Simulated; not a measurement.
With plane-wave PAW LDA, PtSe₂ in the CdI2 type structure (P-3m1) relaxes to a = 3.743 Å, c = 4.755 Å. Pt has 6 nearest neighbours from 2.50 Å (octahedral); Se has 3 nearest neighbours from 2.50 Å (trigonal pyramidal). Its formation energy from the elements is -0.43 eV/atom, with no fitted shifts.

Electronic character: metallic (no gap).

The bulk modulus is 59.3 GPa. The relaxed-ion elastic constants in GPa are C11 = 205, C12 = 69.4, C13 = 46.7, C14 = -24.1, C33 = 69.3, C44 = 46.1. The elastic constants imply a Debye temperature near 264 K. The highest mode at Γ lies at 219 cm^-1.

Measured, for comparison: gap (eV) 0.00 [semimetal, ARPES; temperature not stated; as given in Two-dimensional noble-metal chalcogenides and phosphochalcogenides, Angew. Chem. Int. Ed. (2020), anie201914886, PMC7463173] against 0.00 (no spin–orbit coupling); a (Å) 3.727 [temperature not stated; as given in Torbjörn Björkman, The Journal of Chemical Physics (2014), arXiv:1406.2436] against 3.743; c (Å) 5.074 [temperature not stated; as given in Torbjörn Björkman, The Journal of Chemical Physics (2014), arXiv:1406.2436] against 4.755. The calculation is for a static lattice.

The cell was relaxed with LDA under the symmetry of its start; of distortions, only those at the zone centre were tested. No spin polarisation was allowed. The volume moved by -16 % from the start of the relaxation. A crystal of weakly bound layers computed without a dispersion correction: the cell and the soft elastic constants depend strongly on that. As this level gives no gap, shear constants depend on the k-mesh and smearing (Fermi–Dirac, 0.1 eV here). As this level gives no gap, phonon frequencies hold no LO–TO term and depend on the k-mesh and smearing (Fermi–Dirac, 0.1 eV here). The references are the lowest solids computed at this level, not always the standard phases. Scalar-relativistic: spin–orbit coupling is off unless named, which matters more the heavier the elements.

Potentials: the later of the program's two PAW sets.
